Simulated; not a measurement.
# AlNH₃ (doublet): inputs that go wrong at a displaced geometry (v1)

2 inputs are run for AlNH₃ (doublet) as typed; the log has to tell whether the result can be used and what must change.

Program: an electronic-structure code, Gaussian basis. Level of theory: the settings change from run to run. These are calculated values, not measurements.

25 further runs of the same task are left out: 4 for a known fault of the program, 8 that didn't finish, 13 set aside as unsound or not needed.

## Step 1: The geometry

The geometry is a PBE0/def2-TZVP stationary point (not a proven minimum) with its atoms shifted at random (size 0.040 Å).

5 atoms, charge 0, spin multiplicity 2.

Atoms are counted from 1 here; the program's logs count them from 0.

Bond lengths: Al1–N2 1.755 Å, Al1–H3 1.597 Å, Al1–H4 1.589 Å, N2–H5 1.074 Å. Angles: N2–Al1–H3 115.2°, N2–Al1–H4 115.5°, H3–Al1–H4 129.4°, Al1–N2–H5 174.7°.

## Step 2: Input 1

in.yaml reads:

```yaml
crystal:
  periodic: [false, false, false]
  atoms:
    - {symbol: Al, position_ang: [0.002705, 0.004678, 0.592153]}
    - {symbol: N, position_ang: [0.001872, -0.011465, -1.163272]}
    - {symbol: H, position_ang: [0.049836, 1.455110, 1.258264]}
    - {symbol: H, position_ang: [-0.052941, -1.422233, 1.288067]}
    - {symbol: H, position_ang: [-0.095325, 0.001211, -2.232434]}
basis:
  gaussian: {orbitals: cc-pVDZ}
magnetization: {spin_polarized: false, initial_magnetization: 1}
correlation: {active_space: {window: {electrons: 3, orbitals: 2}, states: [{multiplicity: 2, weights: [0.5, 1, 0.5, 1]}], root: 2}}
```

The run is started by

```console
> dft run in.yaml --threads 1 --pin off --events-out ev --progress --plain --max-ram 2393MiB
```

The log of the run:

```text
Functional definition: HF
  name "HF"
  cite "Fock, Z. Phys. 61, 126 (1930) doi:10.1007/BF01340294"
  parent pbe
  exchange = exact_x
  correlation = 0
870 factors; integrals over basis functions are off by at most 2.1e-7 eV
mean field evaluation 1: about -8105.8501 eV, gradient 3.1e1 eV
mean field evaluation 2: about -8105.8779 eV, gradient 3.1e1 eV
mean field evaluation 4: about -8110.5837 eV, gradient 3.8e0 eV
mean field evaluation 8: about -8110.7340 eV, gradient 7.0e-1 eV
mean field evaluation 16: about -8110.4841 eV, gradient 1.8e0 eV
mean field evaluation 32: about -8092.9274 eV, gradient 3.3e1 eV
mean field -8110.74193954 eV, -298.0642686199 hartree, gradient 2.7e-6 eV, S^2 0.750000; 4 other end points of the search recorded, 0 dependent functions left out
reference -8110.74193954 eV, -298.0642686199 hartree; 12, 11 occupied and 35, 36 virtual orbitals, 870 factors
Error: 4 states are sought, and the space of determinants holds 2 states of this symmetry and spin
```

It took 0.81 s on 1 thread of Arm Neoverse V1, shared host.

What is wrong: The run stopped with an error. It says: «4 states are sought, and the space of determinants holds 2 states of this symmetry and spin». Cure: ask for fewer states or enlarge the space.

(Continued in part 2 of 2.)
